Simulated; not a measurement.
# CH (doublet): one geometry, many settings at distance C1–H2 = 1.586 Å

Aim: run CH (doublet) at one geometry under a spread of methods and options, and see what each costs and gives.

Program: an electronic-structure code, Gaussian basis. Level of theory: the settings change from run to run. These are calculated values, not measurements.

16 further runs of the same task are left out: 1 for a known fault of the program, 10 that didn't finish, 5 set aside as unsound or not needed.

## (1) What is computed

The geometry derives from a PBE0/def2-TZVP stationary point (not a proven minimum). One bond is set to the value named and the two fragments are kept rigid.

2 atoms, charge 0, spin multiplicity 2.

Atoms are counted from 1 here; the program's logs count them from 0.

No contacts short enough for the rule that draws bonds.

## (2) CASSCF(5,6)/def2-SVPD

Contents of in.yaml:

```yaml
crystal:
  periodic: [false, false, false]
  atoms:
    - {symbol: C, position_ang: [0.000000, 0.000000, 0.000000]}
    - {symbol: H, position_ang: [0.000000, 0.000000, 1.586000]}
basis:
  gaussian: {orbitals: def2-SVPD}
magnetization: {spin_polarized: false, initial_magnetization: 1}
correlation: {active_space: {window: {electrons: 5, orbitals: 6}}}
accuracy: high
output: {forces: true}
```

The run is started by

```bash
> dft run in.yaml --threads 1 --pin off --events-out ev --progress --plain --max-ram 2393MiB
```

Log:

```text
Functional definition: HF
  name "HF"
  cite "Fock, Z. Phys. 61, 126 (1930) doi:10.1007/BF01340294"
  parent pbe
  exchange = exact_x
  correlation = 0
508 factors; integrals over basis functions are off by at most 3.2e-9 eV
mean field evaluation 1: about -1038.0274 eV, gradient 8.8e0 eV
mean field evaluation 2: about -1038.0277 eV, gradient 8.8e0 eV
mean field evaluation 4: about -1038.6371 eV, gradient 1.1e0 eV
mean field evaluation 8: about -1038.6459 eV, gradient 1.6e-4 eV
mean field evaluation 16: about -1038.6459 eV, gradient 2.4e-5 eV
mean field -1038.64592817 eV, -38.1695338409 hartree, gradient 7.1e-8 eV, S^2 0.750000; 2 other end points of the search recorded, 0 dependent functions left out
reference -1038.64592817 eV, -38.1695338409 hartree; 4, 3 occupied and 24, 25 virtual orbitals, 508 factors
state -1040.58961482 eV, -38.2409630078 hartree
the calculation of the forces begins
Total energy: -1040.58961482 eV, -38.2409630078 hartree
Atom 0 at     0.000000     0.000000     0.000000 Å, force     0.000000    -0.000000     3.318721 eV/Å
Atom 1 at     0.000000     0.000000     1.586000 Å, force    -0.000000     0.000000    -3.318721 eV/Å
Dipole moment:    -0.000000     0.000000     0.099790 e Å
```

Wall time 0.63 s (1 thread of Arm Neoverse V1, shared host).

From the report: 300 determinants; active occupations 1.95, 1.89, 1.00, 0.10, 0.06, 0.01.

## (3) CCSDT(Q) on UHF/6-31G

Contents of in.yaml:

```yaml
crystal:
  periodic: [false, false, false]
  atoms:
    - {symbol: C, position_ang: [0.000000, 0.000000, 0.000000]}
    - {symbol: H, position_ang: [0.000000, 0.000000, 1.586000]}
basis:
  gaussian: {orbitals: 6-31G, fitting: {mean_field: def2-universal-jkfit}}
magnetization: {spin_polarized: true, initial_magnetization: 1}
correlation: {method: ccsdt_q, electrons: outside_noble_gas, diis_vectors: 4}
accuracy: high
```

Launched as before.

Log:

```text
Functional definition: HF
  name "HF"
  cite "Fock, Z. Phys. 61, 126 (1930) doi:10.1007/BF01340294"
  parent pbe
  exchange = exact_x
  correlation = 0
93 factors; integrals over basis functions are off by at most 1.3e-1 eV
mean field evaluation 1: about -1038.9957 eV, gradient 6.3e0 eV
mean field evaluation 2: about -1039.3674 eV, gradient 2.2e0 eV
mean field evaluation 4: about -1039.4241 eV, gradient 5.8e-1 eV
mean field evaluation 8: about -1039.5355 eV, gradient 1.7e-1 eV
mean field evaluation 16: about -1039.5389 eV, gradient 9.1e-4 eV
mean field evaluation 32: about -1039.5384 eV, gradient 9.3e-5 eV
mean field evaluation 64: about -1039.5384 eV, gradient 6.1e-5 eV
mean field evaluation 96: about -1026.7608 eV, gradient 4.1e0 eV
mean field evaluation 128: about -1038.1020 eV, gradient 3.2e-2 eV
mean field evaluation 160: about -1038.6338 eV, gradient 1.7e-1 eV
mean field evaluation 192: about -1036.5257 eV, gradient 2.6e-4 eV
mean field evaluation 224: about -1026.6411 eV, gradient 3.5e0 eV
mean field evaluation 256: about -1029.7506 eV, gradient 3.2e0 eV
mean field -1039.53887759 eV, -38.2023491268 hartree, gradient 1.6e-8 eV, S^2 1.009177; 10 other end points of the search recorded, 0 dependent functions left out
determinant -1039.53887759 eV, -38.2023491268 hartree, with singles and doubles -1041.61240400 eV, -38.2785498167 hartree
determinant -1038.63437152 eV, -38.1691091415 hartree, with singles and doubles -1040.03453283 eV, -38.2205641209 hartree
determinant -1038.10200392 eV, -38.1495449931 hartree, with singles and doubles -1040.06403223 eV, -38.2216482037 hartree
determinant -1036.52574206 eV, -38.0916184384 hartree, with singles and doubles -1038.25189450 eV, -38.1550533703 hartree
determinant -1039.53842500 eV, -38.2023324944 hartree, with singles and doubles -1041.61998517 eV, -38.2788284195 hartree
determinant -1039.53887759 eV, -38.2023491268 hartree, with singles and doubles -1041.63040085 eV, -38.2792111889 hartree
determinant -1039.53842500 eV, -38.2023324944 hartree, with singles and doubles -1041.63055442 eV, -38.2792168325 hartree
1 core orbitals not correlated: weight in the atoms' cores, before any rotation towards them, 1.000 or more for the frozen orbitals, at most 0.000 for the correlated occupied ones
reference -1039.53842500 eV, -38.2023324944 hartree; 3, 2 occupied and 7, 8 virtual orbitals, 93 factors
second order -1.17186211 eV of doubles, -0.00000000 eV of singles
cycle   1  -1.53996384 eV  change   -3.7e-1 eV  update   7.1e-2
cycle   2  -1.94349456 eV  change   -4.0e-1 eV  update   5.0e-2
cycle   3  -2.08557580 eV  change   -1.4e-1 eV  update   2.8e-2
cycle   4  -2.13211434 eV  change   -4.7e-2 eV  update   1.1e-2
cycle   5  -2.12673456 eV  change    5.4e-3 eV  update   4.7e-3
cycle   6  -2.13428113 eV  change   -7.5e-3 eV  update   3.1e-3
cycle   7  -2.13781902 eV  change   -3.5e-3 eV  update   2.0e-3
cycle   8  -2.13818292 eV  change   -3.6e-4 eV  update   8.6e-4
cycle   9  -2.13739346 eV  change    7.9e-4 eV  update   2.8e-4
cycle  10  -2.13725533 eV  change    1.4e-4 eV  update   1.2e-4
cycle  11  -2.13723600 eV  change    1.9e-5 eV  update   6.4e-5
cycle  12  -2.13722996 eV  change    6.0e-6 eV  update   3.0e-5
cycle  13  -2.13720089 eV  change    2.9e-5 eV  update   1.2e-5
cycle  14  -2.13716854 eV  change    3.2e-5 eV  update   7.9e-6
cycle  15  -2.13714141 eV  change    2.7e-5 eV  update   5.5e-6
cycle  16  -2.13713203 eV  change    9.4e-6 eV  update   3.6e-6
cycle  17  -2.13713298 eV  change   -9.5e-7 eV  update   2.3e-6
cycle  18  -2.13713320 eV  change   -2.3e-7 eV  update   1.2e-6
cycle  19  -2.13713277 eV  change    4.4e-7 eV  update   5.9e-7
cycle  20  -2.13713224 eV  change    5.2e-7 eV  update   2.8e-7
cycle  21  -2.13713239 eV  change   -1.4e-7 eV  update   1.5e-7
cycle  22  -2.13713246 eV  change   -6.8e-8 eV  update   9.5e-8
cycle  23  -2.13713263 eV  change   -1.7e-7 eV  update   6.5e-8
cycle  24  -2.13713278 eV  change   -1.5e-7 eV  update   3.8e-8
cycle  25  -2.13713278 eV  change    2.1e-9 eV  update   3.1e-8
cycle  26  -2.13713278 eV  change    1.6e-9 eV  update   1.7e-8
cycle  27  -2.13713278 eV  change   -3.2e-9 eV  update   8.3e-9
cycle  28  -2.13713278 eV  change    2.2e-9 eV  update   4.8e-9
cycle  29  -2.13713278 eV  change   -2.5e-9 eV  update   2.9e-9
cycle  30  -2.13713279 eV  change   -4.8e-9 eV  update   1.7e-9
cycle  31  -2.13713279 eV  change   -4.0e-9 eV  update  9.0e-10
cycle  32  -2.13713279 eV  change   -1.1e-9 eV  update  4.0e-10
cycle  33  -2.13713279 eV  change  -6.2e-11 eV  update  1.9e-10
perturbative correction -0.00153783 eV, -0.0000565143 hartree
Total energy: -1041.67709563 eV, -38.2809271902 hartree
```

It took 1.5 s on 1 thread of Arm Neoverse V1, shared host.

From the report: ⟨S²⟩ of the determinant 0.987 (pure doublet: 0.75); correlation -2.1387 eV; T1 0.074; largest double amplitude 0.20.

## (4) BCCD(T) on ROHF/cc-pVTZ

Contents of in.yaml:

```yaml
crystal:
  periodic: [false, false, false]
  atoms:
    - {symbol: C, position_ang: [0.000000, 0.000000, 0.000000]}
    - {symbol: H, position_ang: [0.000000, 0.000000, 1.586000]}
basis:
  gaussian: {orbitals: cc-pVTZ}
magnetization: {spin_polarized: false, initial_magnetization: 1}
correlation: {method: bccd_t, electrons: valence, diis_vectors: 2}
scf: {lower_state_search: off}
```

Same command.

Log:

```text
Functional definition: HF
  name "HF"
  cite "Fock, Z. Phys. 61, 126 (1930) doi:10.1007/BF01340294"
  parent pbe
  exchange = exact_x
  correlation = 0
these checks for a lower state are left out or cut short: stability, starts, cluster_reference, orbital_swaps, neighbouring_geometries, increment
250 factors; integrals over basis functions are off by at most 9.9e-4 eV
mean field evaluation 1: about -1039.2647 eV, gradient 8.8e0 eV
mean field evaluation 2: about -1039.2647 eV, gradient 8.8e0 eV
mean field evaluation 4: about -1039.8898 eV, gradient 1.3e0 eV
mean field evaluation 8: about -1039.9000 eV, gradient 4.1e-4 eV
mean field -1039.89999447 eV, -38.2156199274 hartree, gradient 1.6e-6 eV, S^2 0.750000; 0 other end points of the search recorded, 0 dependent functions left out
1 core orbitals not correlated: weight in the atoms' cores, before any rotation towards them, 1.000 or more for the frozen orbitals, at most 0.000 for the correlated occupied ones
reference -1039.89999447 eV, -38.2156199274 hartree; 3, 2 occupied and 40, 41 virtual orbitals, 250 factors
second order -2.95729149 eV of doubles, -0.08123593 eV of singles
cycle   1  -3.55058046 eV  change   -5.1e-1 eV  update   6.6e-2
cycle   2  -3.81434343 eV  change   -2.6e-1 eV  update   3.1e-2
cycle   3  -3.84842348 eV  change   -3.4e-2 eV  update   1.1e-2
cycle   4  -3.85407196 eV  change   -5.6e-3 eV  update   4.8e-3
cycle   5  -3.85500088 eV  change   -9.3e-4 eV  update   2.9e-3
cycle   6  -3.85498924 eV  change    1.2e-5 eV  update   1.8e-3
cycle   7  -3.85367112 eV  change    1.3e-3 eV  update   9.8e-4
cycle   8  -3.85284137 eV  change    8.3e-4 eV  update   4.6e-4
cycle   9  -3.85240869 eV  change    4.3e-4 eV  update   2.1e-4
cycle  10  -3.85217276 eV  change    2.4e-4 eV  update   1.2e-4
cycle  11  -3.85205372 eV  change    1.2e-4 eV  update   7.6e-5
cycle  12  -3.85202132 eV  change    3.2e-5 eV  update   5.2e-5
cycle  13  -3.85200967 eV  change    1.2e-5 eV  update   3.5e-5
cycle  14  -3.85201923 eV  change   -9.6e-6 eV  update   1.8e-5
cycle  15  -3.85202790 eV  change   -8.7e-6 eV  update   1.1e-5
cycle  16  -3.85203563 eV  change   -7.7e-6 eV  update   6.3e-6
cycle  17  -3.85203842 eV  change   -2.8e-6 eV  update   3.5e-6
perturbative correction -0.12935942 eV, -0.0047538708 hartree
Total energy: -1043.88139230 eV, -38.3619335990 hartree
Checks for a lower state left out: stability, starts, cluster_reference, orbital_swaps, neighbouring_geometries, increment
```

It took 0.78 s on 1 thread of Arm Neoverse V1, shared host.

From the report: correlation -3.9814 eV; largest double amplitude 0.12.

## (5) BCCD on ROHF/pcseg-2

Contents of in.yaml:

```yaml
crystal:
  periodic: [false, false, false]
  atoms:
    - {symbol: C, position_ang: [0.000000, 0.000000, 0.000000]}
    - {symbol: H, position_ang: [0.000000, 0.000000, 1.586000]}
basis:
  gaussian: {orbitals: pcseg-2}
magnetization: {spin_polarized: false, initial_magnetization: 1}
correlation: {method: bccd, electrons: all}
accuracy: high
scf: {lower_state_search: off}
```

Same command.

Log:

```text
Functional definition: HF
  name "HF"
  cite "Fock, Z. Phys. 61, 126 (1930) doi:10.1007/BF01340294"
  parent pbe
  exchange = exact_x
  correlation = 0
these checks for a lower state are left out or cut short: stability, starts, cluster_reference, orbital_swaps, neighbouring_geometries, increment
595 factors; integrals over basis functions are off by at most 3.1e-9 eV
mean field evaluation 1: about -1039.1590 eV, gradient 8.6e0 eV
mean field evaluation 2: about -1039.1585 eV, gradient 8.6e0 eV
mean field evaluation 4: about -1039.8300 eV, gradient 1.3e0 eV
mean field evaluation 8: about -1039.8410 eV, gradient 6.3e-4 eV
mean field -1039.84098805 eV, -38.2134514814 hartree, gradient 6.7e-8 eV, S^2 0.750000; 0 other end points of the search recorded, 0 dependent functions left out
reference -1039.84098805 eV, -38.2134514814 hartree; 4, 3 occupied and 40, 41 virtual orbitals, 595 factors
second order -2.97057059 eV of doubles, -0.08011944 eV of singles
cycle   1  -3.55237176 eV  change   -5.0e-1 eV  update   6.5e-2
cycle   2  -3.81253883 eV  change   -2.6e-1 eV  update   3.1e-2
cycle   3  -3.84643086 eV  change   -3.4e-2 eV  update   1.1e-2
cycle   4  -3.84880473 eV  change   -2.4e-3 eV  update   4.9e-3
cycle   5  -3.85063143 eV  change   -1.8e-3 eV  update   2.6e-3
cycle   6  -3.84957493 eV  change    1.1e-3 eV  update   1.3e-3
cycle   7  -3.84960746 eV  change   -3.3e-5 eV  update   4.5e-4
cycle   8  -3.84978729 eV  change   -1.8e-4 eV  update   1.4e-4
cycle   9  -3.84972008 eV  change    6.7e-5 eV  update   6.1e-5
cycle  10  -3.84974557 eV  change   -2.5e-5 eV  update   2.6e-5
cycle  11  -3.84974794 eV  change   -2.4e-6 eV  update   1.3e-5
cycle  12  -3.84975400 eV  change   -6.1e-6 eV  update   7.7e-6
cycle  13  -3.84975116 eV  change    2.8e-6 eV  update   3.8e-6
cycle  14  -3.84975247 eV  change   -1.3e-6 eV  update   1.5e-6
cycle  15  -3.84975322 eV  change   -7.4e-7 eV  update   5.7e-7
cycle  16  -3.84975333 eV  change   -1.2e-7 eV  update   1.8e-7
cycle  17  -3.84975334 eV  change   -1.0e-8 eV  update   7.9e-8
cycle  18  -3.84975334 eV  change    1.6e-9 eV  update   3.5e-8
cycle  19  -3.84975338 eV  change   -4.2e-8 eV  update   2.5e-8
cycle  20  -3.84975324 eV  change    1.5e-7 eV  update   8.9e-8
cycle  21  -3.84975321 eV  change    2.6e-8 eV  update   3.6e-8
cycle  22  -3.84975320 eV  change    1.5e-8 eV  update   1.2e-8
cycle  23  -3.84975320 eV  change   -5.8e-9 eV  update   3.6e-9
cycle  24  -3.84975321 eV  change   -4.0e-9 eV  update   1.9e-9
cycle  25  -3.84975321 eV  change   -2.2e-9 eV  update   1.1e-9
cycle  26  -3.84975321 eV  change   6.5e-10 eV  update  5.0e-10
cycle  27  -3.84975321 eV  change   4.1e-10 eV  update  2.5e-10
Total energy: -1043.69074126 eV, -38.3549273023 hartree
Checks for a lower state left out: stability, starts, cluster_reference, orbital_swaps, neighbouring_geometries, increment
```

Wall time 1.6 s (1 thread of Arm Neoverse V1, shared host).

From the report: correlation -3.8498 eV; largest double amplitude 0.09.

## (6) CCSDT(Q)/aug-cc-pVDZ

Contents of in.yaml:

```yaml
crystal:
  periodic: [false, false, false]
  atoms:
    - {symbol: C, position_ang: [0.000000, 0.000000, 0.000000]}
    - {symbol: H, position_ang: [0.000000, 0.000000, 1.586000]}
basis:
  gaussian: {orbitals: aug-cc-pVDZ}
magnetization: {spin_polarized: false, initial_magnetization: 1}
hamiltonian: {xc: {name: B3LYP}, pseudopotentials: {relativity: none}}
correlation: {method: ccsdt_q, electrons: outside_noble_gas}
output: {forces: true}
```

The command is unchanged.

Log:

```text
Functional definition: B3LYP
  name "B3LYP"
  cite "Stephens, Devlin, Chabalowski & Frisch, J. Phys. Chem. 98, 11623 (1994) doi:10.1021/j100096a001"
  cite "Becke, Phys. Rev. A 38, 3098 (1988) doi:10.1103/PhysRevA.38.3098"
  cite "Lee, Yang & Parr, Phys. Rev. B 37, 785 (1988) doi:10.1103/PhysRevB.37.785"
  cite "Vosko, Wilk & Nusair, Can. J. Phys. 58, 1200 (1980) doi:10.1139/p80-159"
  parameter a0 = 0.2
  parameter ax = 0.72
  parameter ac = 0.81
  exchange = (1 - a0 - ax)*slater_x + ax*b88_x + a0*exact_x
  correlation = (1 - ac)*vwn_rpa_c + ac*lyp_c
510 factors; integrals over basis functions are off by at most 2.6e-7 eV
mean field evaluation 1: about -1045.8702 eV, gradient 6.3e0 eV
mean field evaluation 2: about -1045.8699 eV, gradient 6.3e0 eV
mean field evaluation 4: about -1046.0004 eV, gradient 1.8e0 eV
mean field evaluation 8: about -1046.0159 eV, gradient 2.2e-2 eV
mean field evaluation 16: about -1046.0159 eV, gradient 2.1e-6 eV
mean field -1046.01587172 eV, -38.4403742706 hartree, gradient 2.1e-6 eV, S^2 0.750000; 0 other end points of the search recorded, 0 dependent functions left out
mean field evaluation 32: about -1039.9913 eV, gradient 6.6e-5 eV
mean field evaluation 64: about -1039.3122 eV, gradient 4.5e0 eV
1 core orbitals not correlated: weight in the atoms' cores, before any rotation towards them, 1.000 or more for the frozen orbitals, at most 0.000 for the correlated occupied ones
reference -1039.64948406 eV, -38.2064138396 hartree; 3, 2 occupied and 28, 29 virtual orbitals, 510 factors
second order -2.62972415 eV of doubles, -0.17645622 eV of singles
cycle   1  -3.29927289 eV  change   -4.9e-1 eV  update   6.8e-2
cycle   2  -3.67066837 eV  change   -3.7e-1 eV  update   3.5e-2
cycle   3  -3.70509989 eV  change   -3.4e-2 eV  update   1.3e-2
cycle   4  -3.71537455 eV  change   -1.0e-2 eV  update   6.6e-3
cycle   5  -3.71800677 eV  change   -2.6e-3 eV  update   3.5e-3
cycle   6  -3.71822965 eV  change   -2.2e-4 eV  update   2.3e-3
cycle   7  -3.71961740 eV  change   -1.4e-3 eV  update   1.2e-3
cycle   8  -3.72051398 eV  change   -9.0e-4 eV  update   7.1e-4
cycle   9  -3.72043063 eV  change    8.3e-5 eV  update   3.6e-4
cycle  10  -3.72035281 eV  change    7.8e-5 eV  update   1.4e-4
cycle  11  -3.72042116 eV  change   -6.8e-5 eV  update   6.4e-5
cycle  12  -3.72048723 eV  change   -6.6e-5 eV  update   3.3e-5
cycle  13  -3.72050473 eV  change   -1.7e-5 eV  update   1.2e-5
cycle  14  -3.72049437 eV  change    1.0e-5 eV  update   6.4e-6
cycle  15  -3.72048564 eV  change    8.7e-6 eV  update   3.1e-6
cycle  16  -3.72048380 eV  change    1.8e-6 eV  update   1.4e-6
cycle  17  -3.72048392 eV  change   -1.2e-7 eV  update   6.1e-7
perturbative correction -0.00378097 eV, -0.0001389482 hartree
the calculation of the forces begins
Total energy: -1043.37374896 eV, -38.3432780501 hartree
Atom 0 at     0.000000     0.000000     0.000000 Å, force     0.000000     0.000000     3.458824 eV/Å
Atom 1 at     0.000000     0.000000     1.586000 Å, force    -0.000000     0.000000    -3.458824 eV/Å
Dipole moment:    -0.000000     0.000000     0.079849 e Å
```

Wall time 18 s (1 thread of Arm Neoverse V1, shared host); peak memory 0.36 GiB.

From the report: correlation -3.7243 eV; T1 0.023; largest double amplitude 0.10. The orbitals are Kohn-Sham ones, so correlation energy and T1 don't compare with those on Hartree-Fock orbitals.

## (7) The runs in one table

Where basis and cores are those of an earlier FCI/cc-pVTZ run (-1043.9103 eV), and the state is the same kind, the miss against it is given.

```
                                   level         correlated  functions  energy (eV)  from FCI (meV)    time
                   CASSCF(5,6)/def2-SVPD                            28   -1040.5896                  0.63 s
                   CCSDT(Q) on UHF/6-31G  outside noble gas         11   -1041.6771                   1.5 s
                 BCCD(T) on ROHF/cc-pVTZ            valence         44   -1043.8814            28.9  0.78 s
                    BCCD on ROHF/pcseg-2                all         44   -1043.6907                   1.6 s
CCSDT(Q)/aug-cc-pVDZ (on B3LYP orbitals)  outside noble gas         32   -1043.3737                    18 s
```

## (8) Outcome

| quantity | value |
| --- | --- |
| runs | 5 |
| quickest | CASSCF(5,6)/def2-SVPD, 0.63 s |
| slowest | CCSDT(Q)/aug-cc-pVDZ (on B3LYP orbitals), 18 s |

In words: Total energies in different bases, with other cores or another treatment of relativity can't be set against each other. CCSDT(Q)/aug-cc-pVDZ (on B3LYP orbitals) took 28 times as long as CASSCF(5,6)/def2-SVPD; the jobs differ in more than the method.
